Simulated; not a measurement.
With DFT-LDA with PAW potentials, CuCl in the zinc blende structure (F-43m) relaxes to a = 5.208 Å. Cu has 4 nearest neighbours from 2.26 Å (tetrahedral); Cl has 4 nearest neighbours from 2.26 Å (tetrahedral). Against the elements it lies at -0.39 eV/atom, with no fitted shifts.

The Kohn–Sham gap is 0.63 eV (direct). The valence maximum lies at Γ and the conduction minimum at Γ. Electrons at the band edge weigh 0.20 mₑ (isotropic).

An equation-of-state fit gives a bulk modulus of 74.3 GPa. The relaxed-ion elastic constants in GPa are C11 = 83.7, C12 = 69.7, C44 = 18.1. The elastic constants imply a Debye temperature near 212 K. Perturbation theory gives ε∞ = 5.62. Letting the ions move raises it to ε0 = 7.35. Born charges are Cu +1.01, Cl -1.01 e. The phonon dispersion is stable (no imaginary branch). Without the LO–TO term the highest mode at Γ lies at 190 cm⁻¹.

Measured, for comparison: gap (eV) 3.39 [0 K or low temperature; 2 K; as given in arXiv:1206.3780] against 0.63; a (Å) 5.409 [0 K or low temperature; extrapolated to low temperature; as given in arXiv:1206.3780] against 5.208; B₀ (GPa) 38.1 [temperature not stated; as given in Abhijith M. Gopakumar, M. K. Gupta, R. Mittal et al., Physical Chemistry Chemical Physics (2017), arXiv:1612.07068] against 74.3. The calculation is for a static lattice.

The cell was relaxed with LDA under the symmetry of its start. The run is not spin-polarised. The references are the lowest solids computed at this level, not always the standard phases (solids in place of the gases).

Potentials: the later of the program's two PAW sets.
